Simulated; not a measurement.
# BAs, first-principles data

BAs:
```yaml
crystal:
  lattice:
    - [0.00000, 2.38389, 2.38389]
    - [2.38389, 0.00000, 2.38389]
    - [2.38389, 2.38389, 0.00000]
  atoms:
    - { symbol: B, position: [0.75000, 0.75000, 0.75000] }
    - { symbol: As, position: [0.00000, 0.00000, 0.00000] }
```

Space group F-43m (No. 216), zinc blende; conventional cell a = b = c = 4.768 Å, α = β = γ = 90.00°.

Method: the unnamed program at the PBEsol level (PAW). The cell and atoms are relaxed at this level. Other levels are named where they apply.

### Cell and energy

- Volume per atom: 13.55 Å³
- Density: 5.25 g/cm³
- Formation energy from the elements (no fitted shifts): -3.6 kJ/mol of atoms

### Electronic structure

* **Band gap**: 1.08 eV (indirect)
* **Valence-band maximum**: at Γ
* **Conduction-band minimum**: on the Γ–X line, 80 % of the way from Γ (6 equivalent valleys)
* **Smallest direct gap on the standard path**: 3.25 eV
* **Electron effective mass**: 0.21, 0.21, 1.1 mₑ (principal values)
* **Hole effective mass, band 1 of 3 at the edge**: 0.23 along [100], 1.9 along [110], 0.55 along [111] (mₑ)
* **Hole effective mass, band 2 of 3 at the edge**: 0.23 along [100], 0.23 along [110], 0.55 along [111] (mₑ)
* **Hole effective mass, band 3 of 3 at the edge**: 0.22 along [100], 0.12 along [110], 0.10 along [111] (mₑ)
* **HSE06 gap on the PBEsol cell**: 1.82 eV
* **Gap with spin–orbit coupling**: 1.01 eV

### Mechanics

- Bulk modulus (Birch–Murnaghan fit): 140 GPa
- Pressure derivative B′: 4.1
- Elastic constants (relaxed ions, GPa): C11 = 278, C12 = 71.7, C44 = 150
- Mechanical stability: stable (all eigenvalues of C positive)
- Hill bulk and shear moduli: 140 and 129 GPa
- Young's modulus: 296 GPa
- Poisson's ratio: 0.15
- Debye temperature from the elastic constants: 680 K
- Piezoelectric stress constants (proper, relaxed ions, C/m²): e14 = e25 = e36 = -0.16

### Dielectric response

* **Electronic dielectric constant ε∞ (DFPT)**: 9.87
* **Static dielectric constant ε0 (ions relaxed, cell fixed)**: 9.96
* **Born charges (a third of the trace)**: B -0.49, As +0.49 e
* **Largest static χ(2) component**: 34 pm/V

### Phonons

- Highest zone-centre frequency (without LO–TO term) = 690 cm⁻¹
- Zone-centre stability = no imaginary mode at Γ
- Dynamical stability on the path = stable (no imaginary branch)
- Zero-point energy = 80.9 meV/atom
- Vibrational entropy at 300 K = 15.9 J/(K·mol of atoms)

Measured values beside these (the calculation is for a static lattice, so differences also hold thermal and zero-point effects unless the basis says static lattice):

```tsv
quantity	measured	PBEsol	basis and source
gap (eV)	1.82	1.08 (1.01 with spin–orbit coupling); HSE06 1.82	indirect, absorption edge; room temperature; sources disagree; as given in Joon Sang Kang, Man Li, Huan Wu et al., Applied Physics Letters (2019), arXiv:1911.11281
a (Å)	4.777	4.768	room temperature; as given in M J Lucero, T M Henderson, G E Scuseria, Journal of Physics Condensed Matter (2012), arXiv:1111.4515
B₀ (GPa)	142	140	temperature not stated; as given in PMC11618452 (zinc blende boron arsenide), quoting Tian et al.
C11 (GPa)	285	278	room temperature; as given in Joon Sang Kang, Man Li, Huan Wu et al., Applied Physics Letters (2019), arXiv:1911.11281
C12 (GPa)	79.5	71.7	room temperature; as given in Joon Sang Kang, Man Li, Huan Wu et al., Applied Physics Letters (2019), arXiv:1911.11281
C44 (GPa)	149	150	room temperature; sources disagree; as given in Joon Sang Kang, Man Li, Huan Wu et al., Applied Physics Letters (2019), arXiv:1911.11281
```

The PBEsol relaxation kept the symmetry of its start. Signs of piezoelectric constants follow the polarity of the cell as given. The references are the lowest solids computed at this level, not always the standard phases. Spin–orbit coupling is left out wherever it is not named.

Potentials: the earlier of the program's two PAW sets. The files were generated under PBE; for other functionals the program regenerates the frozen cores, and for LDA and PBEsol the local potential too.
